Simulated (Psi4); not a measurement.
# BHLYP/cc-pVTZ run of CO2 (carbon dioxide)

Aim: the vertical ionisation energy of CO2 (carbon dioxide) at BHLYP/cc-pVTZ, from 2 runs. 

The calculation is run with Psi4 1.11.

**Experimental background.**

From NIST CCCBDB, for the gas: vertical ionisation energy 13.78 eV.

The runs below are set against these values where they give the same quantity.

## Step 1: Starting point

CO2: 3 atoms, total charge 0, spin state singlet. SMILES: `O=C=O`. Geometry: relaxed at PBE0-D4/def2-TZVP.

Bond lengths: O1–C2 1.157 Å, C2–O3 1.157 Å. Angles: O1–C2–O3 180.0°.

## Step 2: Energy and gradient at BHLYP/cc-pVTZ

Contents of run.py:

```python
import psi4

psi4.set_memory(2200000000)
psi4.set_num_threads(1)
psi4.set_output_file('psi4.out', False)

mol = psi4.geometry("""
O      0.371620    -1.091900     0.088230
C      0.000120     0.000050     0.000070
O     -0.371750     1.091850    -0.088290
units angstrom
symmetry c1
""")

psi4.set_options({
    'basis': 'cc-pVTZ',
    'puream': True,
    'e_convergence': 1e-09,
    'd_convergence': 1e-08,
    'scf_type': 'pk',
    'dft_radial_points': 99,
    'dft_spherical_points': 590,
})

result, w = psi4.gradient('bhhlyp', molecule=mol, return_wfn=True)
psi4.oeprop(w, 'QUADRUPOLE', 'MAYER_INDICES', 'DIPOLE')
print('gradient / Eh bohr^-1')
print(result.np.round(6))
print(f'energy = {w.energy():.10f} Eh')
```

On the command line:

```sh
$ python run.py
```

psi4.out:

```text
[...]
  Running in c1 symmetry.
[...]
  Nuclear repulsion =   58.554711849314685
[...]
  Multiplicity = 1
[...]
  Nalpha       = 11
  Nbeta        = 11
[...]
    Number of basis functions: 90
[...]
   @RKS iter   1:  -188.45496481455834   -4.74953e-01   6.52030e-03 ADIIS/DIIS
[...]
   @RKS iter   9:  -188.56130838173161   -1.79455e-10   9.67258e-09 DIIS
[...]
    Orbital Energies [Eh]
    ---------------------
    Doubly Occupied:
       1A    -19.768659     2A    -19.768618     3A    -10.791193
       4A     -1.315364     5A     -1.270386     6A     -0.664480
       7A     -0.617295     8A     -0.606124     9A     -0.606124
      10A     -0.448845    11A     -0.448845
[...]
  @RKS Final Energy:  -188.56130838173161
   => Energetics <=
    Nuclear Repulsion Energy =             58.5547118493146854
    One-Electron Energy =                -373.2115713965266650
    Two-Electron Energy =                 137.7712605845942733
    DFT Exchange-Correlation Energy =     -11.6757094191139057
    Empirical Dispersion Energy =           0.0000000000000000
    VV10 Nonlocal Energy =                  0.0000000000000000
    Total Energy =                       -188.5613083817316067
[...]
  -Total Gradient:
     Atom            X                  Y                   Z
    ------   -----------------  -----------------  -----------------
       1        0.007677749867    -0.022751453596    -0.000000000000
       2        0.000069381910     0.000037752253    -0.000000000000
       3       -0.007747124572     0.022713703780     0.000000000000
[...]
 Multipole Moments:
 ------------------------------------------------------------------------------------
     Multipole            Electronic (a.u.)      Nuclear  (a.u.)        Total (a.u.)
 ------------------------------------------------------------------------------------
 L = 1.  Multiply by 2.5417464519 to convert [e a0] to [Debye]
 Dipole X            :          0.0002435           -0.0000006            0.0002429
 Dipole Y            :          0.0001022           -0.0000002            0.0001020
 Dipole Z            :         -0.0000000           -0.0000000           -0.0000000
 Magnitude           :                                                    0.0002635
 L = 2.  Multiply by 1.3450342976 to convert [e a0^2] to [Debye ang]
 Quadrupole XX       :        -19.1472562            7.8920049          -11.2552512
 Quadrupole XY       :         24.3261439          -23.2618525            1.0642914
[...]
```

On the terminal:

```text
gradient / Eh bohr^-1
[[ 7.6780e-03 -2.2751e-02 -0.0000e+00]
 [ 6.9000e-05  3.8000e-05 -0.0000e+00]
 [-7.7470e-03  2.2714e-02  0.0000e+00]]
energy = -188.5613083817 Eh
```

Run time: 26 s. Hardware: 1 thread of Intel Xeon at 2.50GHz (Skylake/Cascade Lake), shared host; peak memory 0.74 GiB.

## Step 3: The doublet cation: a single-point energy at UBHLYP/cc-pVTZ

Contents of job.json:

```json
{
 "schema_name": "qcschema_input",
 "schema_version": 1,
 "molecule": {
  "schema_name": "qcschema_molecule",
  "schema_version": 2,
  "symbols": ["O", "C", "O"],
  "geometry": [0.70226002, -2.06339196, 0.16673054, 0.00022677, 9.449e-05, 0.00013228, -0.70250569, 2.06329747, -0.16684392],
  "molecular_charge": 1,
  "molecular_multiplicity": 2,
  "fix_symmetry": "c1",
  "fix_com": true,
  "fix_orientation": true
 },
 "driver": "energy",
 "model": {
  "method": "bhhlyp",
  "basis": "cc-pVTZ"
 },
 "keywords": {
  "reference": "uks",
  "puream": true,
  "e_convergence": 1e-09,
  "d_convergence": 1e-08,
  "scf_type": "pk",
  "dft_radial_points": 99,
  "dft_spherical_points": 590,
  "maxiter": 100,
  "scf_properties": ["MULLIKEN_CHARGES", "LOWDIN_CHARGES", "DIPOLE"]
 }
}
```

On the command line:

```sh
$ psi4 --qcschema job.json -n 1 --memory 2200MB
```

stdout (excerpt; [...] marks lines left out):

```text
[...]
  Running in c1 symmetry.
[...]
  Nuclear repulsion =   58.554711799711960
[...]
  Multiplicity = 2
[...]
  Nalpha       = 11
  Nbeta        = 10
[...]
    Number of basis functions: 90
[...]
   @UKS iter   1:  -188.00612886280379   -2.61175e-02   3.68107e-03 ADIIS/DIIS
[...]
   @UKS iter  12:  -188.05983499395549   -2.47269e-12   2.29986e-09 DIIS
[...]
   @S^2 Observed:                8.191735326E-01
[...]
  @UKS Final Energy:  -188.05983499395549
   => Energetics <=
    Nuclear Repulsion Energy =             58.5547117997119599
    One-Electron Energy =                -364.7347557794311115
    Two-Electron Energy =                 129.5778912299412013
    DFT Exchange-Correlation Energy =     -11.4576822441775565
    Empirical Dispersion Energy =           0.0000000000000000
    VV10 Nonlocal Energy =                  0.0000000000000000
    Total Energy =                       -188.0598349939554907
[...]
 Multipole Moments:
 ------------------------------------------------------------------------------------
     Multipole            Electronic (a.u.)      Nuclear  (a.u.)        Total (a.u.)
 ------------------------------------------------------------------------------------
 L = 1.  Multiply by 2.5417464519 to convert [e a0] to [Debye]
 Dipole X            :          0.0008119           -0.0006047            0.0002071
 Dipole Y            :          0.0002581           -0.0001890            0.0000691
 Dipole Z            :          0.0002335           -0.0001134            0.0001201
 Magnitude           :                                                    0.0002492
[...]
  Mulliken Charges: (a.u.)
   Center  Symbol    Alpha    Beta     Spin     Total
       1     O     4.21548  3.56433  0.65115  0.22019
       2     C     2.56905  2.87132 -0.30227  0.55963
       3     O     4.21547  3.56435  0.65112  0.22019
   Total alpha = 11.00000, Total beta = 10.00000, Total charge =  1.00000
  Lowdin Charges: (a.u.)
   Center  Symbol    Alpha    Beta     Spin     Total
       1     O     3.96265  3.41588  0.54677  0.62147
       2     C     3.07472  3.16823 -0.09351 -0.24295
       3     O     3.96263  3.41589  0.54674  0.62147
[...]
```

The result, in JSON:

```text
{
 "driver": "energy",
 "model": {
  "method": "bhhlyp",
  "basis": "cc-pVTZ"
 },
 "success": true,
 "return_result": -188.0598349939555,
 "properties": {
  "calcinfo_nbasis": 90,
  "calcinfo_nmo": 90,
  "calcinfo_nalpha": 11,
  "calcinfo_nbeta": 10,
  "calcinfo_natom": 3,
  "nuclear_repulsion_energy": 58.55471179971196,
  "return_energy": -188.0598349939555,
  "scf_one_electron_energy": -364.7347557794311,
  "scf_two_electron_energy": 129.5778912299412,
  "scf_xc_energy": -11.457682244177557,
  "scf_dipole_moment": [0.00020713802706091855, 6.913429812602234e-05, 0.00012009149647347096],
  "scf_total_energy": -188.0598349939555,
  "scf_iterations": 12
 }
}
```

It took 22 s on 1 thread of Intel Xeon at 2.50GHz (Skylake/Cascade Lake), shared host; peak memory 0.75 GiB.

## Step 4: Results

Level: BHLYP/cc-pVTZ.

```
                                          quantity          value
                         singlet CO2: total energy  -188.56131 Eh
                        singlet CO2: dipole moment         0.00 D
                          singlet CO2: HOMO energy      -12.21 eV
                          singlet CO2: LUMO energy        2.23 eV
                        singlet CO2: HOMO–LUMO gap       14.45 eV
             singlet CO2: largest force on an atom     1.235 eV/Å
                      doublet cation: total energy  -188.05983 Eh
doublet cation: HOMO energy (highest over α and β)      -22.17 eV
 doublet cation: LUMO energy (lowest over α and β)      -15.10 eV
                              doublet cation: ⟨S²⟩          0.819
vertical ionisation energy (to the doublet cation)      13.646 eV
```

The vertical ionisation energy comes to 13.65 eV (315 kcal/mol). The largest force (singlet CO2) is 1.23 eV/Å: the shape isn't a stationary point for this species at this level. The negative HOMO energy of the first species, 12.21 eV, lies 1.43 eV below that difference. The measured vertical value is 13.78 eV (NIST CCCBDB): this level is 0.13 eV (1.0 %) too low. Mulliken charges (doublet cation) run from +0.22 on O1 to +0.56 on C2; they depend strongly on the basis.
